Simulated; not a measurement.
# SiH₃+ (triplet): correlated methods under varied settings at distance Si1–H2 = 1.644 Å

Aim: run SiH₃+ (triplet) at one geometry under a spread of methods and options, and see what each costs and gives.

Method: the settings change from run to run; program: unnamed code, Gaussian basis.

15 further runs of the same task are left out: 11 that didn't finish, 4 set aside as unsound or not needed.

### 1 What is computed

The geometry derives from a PBE0/def2-TZVP stationary point (not a proven minimum). One bond is set to the value named and the two fragments are kept rigid.

4 atoms, charge 1, spin multiplicity 3.

Atoms are counted from 1 here; the program's logs count them from 0.

Bond lengths: Si1–H2 1.644 Å, Si1–H3 1.694 Å, Si1–H4 1.694 Å. Angles: H2–Si1–H3 105.3°, H2–Si1–H4 105.3°, H3–Si1–H4 30.1°.

### 2 BCCD on ROHF/cc-pVDZ

Contents of in.yaml:

```yaml
crystal:
  periodic: [false, false, false]
  atoms:
    - {symbol: Si, position_ang: [0.000000, 0.071910, -0.076258]}
    - {symbol: H, position_ang: [0.000000, -1.352725, -0.896715]}
    - {symbol: H, position_ang: [0.439321, -0.325502, 1.510796]}
    - {symbol: H, position_ang: [-0.439321, -0.325502, 1.510796]}
basis:
  gaussian: {orbitals: cc-pVDZ}
total_charge: 1
magnetization: {spin_polarized: false, initial_magnetization: 2}
correlation: {method: bccd, electrons: outside_noble_gas}
scf: {lower_state_search: light}
```

On the command line:

```console
$ dft run in.yaml --threads 1 --pin off --events-out ev --progress --plain --max-ram 2393MiB
```

What it wrote:

```text
Functional definition: HF
  name "HF"
  cite "Fock, Z. Phys. 61, 126 (1930) doi:10.1007/BF01340294"
  parent pbe
  exchange = exact_x
  correlation = 0
317 factors; integrals over basis functions are off by at most 9.1e-4 eV
mean field evaluation 1: about -7896.9809 eV, gradient 7.9e0 eV
mean field evaluation 2: about -7896.9832 eV, gradient 7.9e0 eV
mean field evaluation 4: about -7897.6919 eV, gradient 8.6e-1 eV
mean field evaluation 8: about -7897.7141 eV, gradient 2.5e-5 eV
mean field evaluation 16: about -7897.7121 eV, gradient 4.5e-2 eV
mean field -7897.71408451 eV, -290.2356393430 hartree, gradient 2.1e-6 eV, S^2 2.000000; 0 other end points of the search recorded, 0 dependent functions left out
5 core orbitals not correlated: weight in the atoms' cores, before any rotation towards them, 1.000 or more for the frozen orbitals, at most 0.000 for the correlated occupied ones
reference -7897.71408451 eV, -290.2356393430 hartree; 4, 2 occupied and 24, 26 virtual orbitals, 317 factors
second order -2.12707815 eV of doubles, -0.03558188 eV of singles
cycle   1  -2.63825491 eV  change   -4.7e-1 eV  update   5.7e-2
cycle   2  -2.83570627 eV  change   -2.0e-1 eV  update   2.7e-2
cycle   3  -2.84946198 eV  change   -1.4e-2 eV  update   1.2e-2
cycle   4  -2.85022726 eV  change   -7.7e-4 eV  update   5.2e-3
cycle   5  -2.84844678 eV  change    1.8e-3 eV  update   1.9e-3
cycle   6  -2.84838481 eV  change    6.2e-5 eV  update   7.3e-4
cycle   7  -2.84875115 eV  change   -3.7e-4 eV  update   2.8e-4
cycle   8  -2.84857110 eV  change    1.8e-4 eV  update   9.2e-5
cycle   9  -2.84856631 eV  change    4.8e-6 eV  update   3.1e-5
cycle  10  -2.84858510 eV  change   -1.9e-5 eV  update   1.1e-5
cycle  11  -2.84858597 eV  change   -8.8e-7 eV  update   3.8e-6
Total energy: -7900.56267049 eV, -290.3403229467 hartree
```

It took 0.45 s on 1 thread of AMD EPYC 7R43, shared host.

From the report: correlation -2.8486 eV; largest double amplitude 0.06.

### 3 NEVPT4(SD)(2,5)/def2-mTZVP

Changes to in.yaml since step 2:

```diff
@@ -8,6 +8,5 @@
 basis:
-  gaussian: {orbitals: cc-pVDZ}
+  gaussian: {orbitals: def2-mTZVP}
 total_charge: 1
 magnetization: {spin_polarized: false, initial_magnetization: 2}
-correlation: {method: bccd, electrons: outside_noble_gas}
-scf: {lower_state_search: light}
+correlation: {method: fic_nevpt4_sd, electrons: valence, active_space: {window: {electrons: 2, orbitals: 5}}}
```

Same command.

What it wrote:

```text
Functional definition: HF
  name "HF"
  cite "Fock, Z. Phys. 61, 126 (1930) doi:10.1007/BF01340294"
  parent pbe
  exchange = exact_x
  correlation = 0
292 factors; integrals over basis functions are off by at most 9.8e-4 eV
mean field evaluation 1: about -7896.6245 eV, gradient 8.2e0 eV
mean field evaluation 2: about -7896.6243 eV, gradient 8.2e0 eV
mean field evaluation 4: about -7897.3630 eV, gradient 8.3e-1 eV
mean field evaluation 8: about -7897.3836 eV, gradient 5.5e-3 eV
mean field -7897.38360656 eV, -290.2234945021 hartree, gradient 3.4e-6 eV, S^2 2.000000; 0 other end points of the search recorded, 0 dependent functions left out
reference -7897.38360656 eV, -290.2234945021 hartree; 9, 7 occupied and 22, 24 virtual orbitals, 292 factors
state -7897.46268021 eV, -290.2264004051 hartree
state -7897.46268021 eV, -290.2264004051 hartree; corrected -7899.61276341 eV, -290.3054145055 hartree
WARN: 1 active orbitals are nearly empty or full. The corrections depend on them more than the energy does, and are more stable in an active space without them
Total energy: -7899.61276341 eV, -290.3054145055 hartree
```

It took 0.75 s on 1 thread of AMD EPYC 7R43, shared host.

From the report: 12 determinants; active occupations 1.00, 1.00, 0.00, 0.00, 0.00. The report marks this result as in doubt.

### 4 NEVPT2(2,6)/cc-pVDZ

Changes to in.yaml since step 3:

```diff
@@ -8,5 +8,6 @@
 basis:
-  gaussian: {orbitals: def2-mTZVP}
+  gaussian: {orbitals: cc-pVDZ}
 total_charge: 1
 magnetization: {spin_polarized: false, initial_magnetization: 2}
-correlation: {method: fic_nevpt4_sd, electrons: valence, active_space: {window: {electrons: 2, orbitals: 5}}}
+correlation: {method: sc_nevpt2, electrons: outside_noble_gas, active_space: {window: {electrons: 2, orbitals: 6}, states: [{multiplicity: 3, weights: [1, 1]}]}}
+output: {forces: true}
```

The command is unchanged.

What it wrote (excerpt; [...] marks lines left out):

```text
Functional definition: HF
  name "HF"
  cite "Fock, Z. Phys. 61, 126 (1930) doi:10.1007/BF01340294"
  parent pbe
[...]
622 factors; integrals over basis functions are off by at most 1.6e-7 eV
[...]
mean field -7897.71411071 eV, -290.2356403059 hartree, gradient 2.3e-6 eV, S^2 2.000000; 0 other end points of the search recorded, 0 dependent functions left out
reference -7897.71411071 eV, -290.2356403059 hartree; 9, 7 occupied and 24, 26 virtual orbitals, 622 factors
state -7897.76366305 eV, -290.2374613207 hartree
state -7893.60972365 eV, -290.0848068632 hartree
state -7897.76366305 eV, -290.2374613207 hartree; corrected -7899.87166350 eV, -290.3149289083 hartree
state -7893.60972365 eV, -290.0848068632 hartree; corrected -7895.73186094 eV, -290.1627939702 hartree
[...]
Total energy: -7897.80176222 eV, -290.2388614392 hartree
Atom 0 at     0.000000     0.071910    -0.076258 Å, force    -0.000000    -1.047869    -5.235419 eV/Å
Atom 1 at     0.000000    -1.352725    -0.896715 Å, force    -0.000000     1.940631     0.903842 eV/Å
Atom 2 at     0.439321    -0.325502     1.510796 Å, force    -1.732510    -0.446381     2.165788 eV/Å
Atom 3 at    -0.439321    -0.325502     1.510796 Å, force     1.732510    -0.446381     2.165788 eV/Å
Dipole moment:     0.000000    -0.070576     0.324091 e Å
```

Wall time 0.93 s (1 thread of AMD EPYC 7R43, shared host).

From the report: 16 determinants; active occupations (of the averaged states) 0.99, 0.50, 0.50, 0.00, 0.00, 0.00.

### 5 CCSDT(Q) on ROHF/cc-pVDZ

Changes to in.yaml since step 4:

```diff
@@ -11,3 +11,3 @@
 magnetization: {spin_polarized: false, initial_magnetization: 2}
-correlation: {method: sc_nevpt2, electrons: outside_noble_gas, active_space: {window: {electrons: 2, orbitals: 6}, states: [{multiplicity: 3, weights: [1, 1]}]}}
+correlation: {method: ccsdt_q, electrons: outside_noble_gas, diis_vectors: 12}
 output: {forces: true}
```

Same command.

What it wrote (excerpt; [...] marks lines left out):

```text
Functional definition: HF
  name "HF"
  cite "Fock, Z. Phys. 61, 126 (1930) doi:10.1007/BF01340294"
  parent pbe
[...]
622 factors; integrals over basis functions are off by at most 1.6e-7 eV
[...]
mean field -7897.71411071 eV, -290.2356403059 hartree, gradient 2.3e-6 eV, S^2 2.000000; 0 other end points of the search recorded, 0 dependent functions left out
5 core orbitals not correlated: weight in the atoms' cores, before any rotation towards them, 1.000 or more for the frozen orbitals, at most 0.000 for the correlated occupied ones
reference -7897.71411071 eV, -290.2356403059 hartree; 4, 2 occupied and 24, 26 virtual orbitals, 622 factors
second order -2.12710021 eV of doubles, -0.03558206 eV of singles
cycle   1  -2.62495879 eV  change   -4.6e-1 eV  update   6.0e-2
[...]
cycle  14  -2.93283397 eV  change   -3.6e-7 eV  update   4.8e-7
perturbative correction -0.00137407 eV, -0.0000504963 hartree
[...]
Total energy: -7900.64831876 eV, -290.3434704626 hartree
Atom 0 at     0.000000     0.071910    -0.076258 Å, force    -0.000000    -1.300888    -1.364439 eV/Å
Atom 1 at     0.000000    -1.352725    -0.896715 Å, force    -0.000000     1.442885     0.843964 eV/Å
Atom 2 at     0.439321    -0.325502     1.510796 Å, force    -0.158794    -0.070999     0.260237 eV/Å
Atom 3 at    -0.439321    -0.325502     1.510796 Å, force     0.158794    -0.070999     0.260237 eV/Å
Dipole moment:    -0.000000    -0.077599     0.248485 e Å
```

Wall time 15 s (1 thread of AMD EPYC 7R43, shared host); peak memory 0.33 GiB.

From the report: correlation -2.9342 eV; T1 0.030; largest double amplitude 0.07.

### 6 CCSDT(Q) on ROHF/cc-pVDZ

Changes to in.yaml since step 5:

```diff
@@ -8,6 +8,7 @@
 basis:
-  gaussian: {orbitals: cc-pVDZ}
+  gaussian: {orbitals: cc-pVDZ, fitting: {mean_field: def2-universal-jkfit}}
 total_charge: 1
 magnetization: {spin_polarized: false, initial_magnetization: 2}
-correlation: {method: ccsdt_q, electrons: outside_noble_gas, diis_vectors: 12}
+correlation: {method: ccsdt_q, electrons: outside_noble_gas}
+scf: {omitted_lower_state_checks: [cluster_reference]}
 output: {forces: true}
```

Launched as before.

What it wrote (excerpt; [...] marks lines left out):

```text
Functional definition: HF
  name "HF"
  cite "Fock, Z. Phys. 61, 126 (1930) doi:10.1007/BF01340294"
  parent pbe
[...]
182 factors; integrals over basis functions are off by at most 4.4e-1 eV
[...]
mean field -7897.71452790 eV, -290.2356556373 hartree, gradient 1.3e-6 eV, S^2 2.000000; 0 other end points of the search recorded, 0 dependent functions left out
5 core orbitals not correlated: weight in the atoms' cores, before any rotation towards them, 1.000 or more for the frozen orbitals, at most 0.000 for the correlated occupied ones
reference -7897.71452790 eV, -290.2356556373 hartree; 4, 2 occupied and 24, 26 virtual orbitals, 182 factors
second order -2.12038454 eV of doubles, -0.03557129 eV of singles
cycle   1  -2.62145154 eV  change   -4.6e-1 eV  update   6.1e-2
[...]
cycle  15  -2.93064726 eV  change   -1.1e-7 eV  update   2.3e-7
perturbative correction -0.00137230 eV, -0.0000504310 hartree
[...]
Total energy: -7900.64654747 eV, -290.3434053688 hartree
Atom 0 at     0.000000     0.071910    -0.076258 Å, force    -0.000000    -1.298982    -1.363223 eV/Å
Atom 1 at     0.000000    -1.352725    -0.896715 Å, force    -0.000000     1.441233     0.843506 eV/Å
Atom 2 at     0.439321    -0.325502     1.510796 Å, force    -0.156856    -0.071125     0.259858 eV/Å
Atom 3 at    -0.439321    -0.325502     1.510796 Å, force     0.156856    -0.071125     0.259858 eV/Å
Dipole moment:    -0.000000    -0.077627     0.248486 e Å
Checks for a lower state left out: cluster_reference
```

It took 14 s on 1 thread of AMD EPYC 7R43, shared host; peak memory 0.3 GiB.

From the report: correlation -2.9320 eV; T1 0.030; largest double amplitude 0.07.

### 7 All runs side by side

Where basis and cores are those of an earlier FCI/cc-pVDZ run (-7900.6487 eV), and the state is the same kind, the miss against it is given. † marks a result that the program doubts.

```csv
level,correlated,functions,energy (eV),from FCI (meV),time
BCCD on ROHF/cc-pVDZ,outside noble gas,33,-7900.5627,86.0,0.45 s
"NEVPT4(SD)(2,5)/def2-mTZVP †",valence,31,-7899.6128,,0.75 s
"NEVPT2(2,6)/cc-pVDZ (mean of several states)",outside noble gas,33,-7897.8018,,0.93 s
CCSDT(Q) on ROHF/cc-pVDZ,outside noble gas,33,-7900.6483,0.4,15 s
CCSDT(Q) on ROHF/cc-pVDZ,outside noble gas,33,-7900.6465,2.2,14 s
```

### 8 What came out

```
quantity                           value
    runs                               5
quickest    BCCD on ROHF/cc-pVDZ, 0.45 s
 slowest  CCSDT(Q) on ROHF/cc-pVDZ, 15 s
```

In words: Total energies in different bases, with other cores or another treatment of relativity can't be set against each other. CCSDT(Q) on ROHF/cc-pVDZ took 32 times as long as BCCD on ROHF/cc-pVDZ; the jobs differ in more than the method. Among the correlated runs with a miss given, it spans +0 to +86 meV.
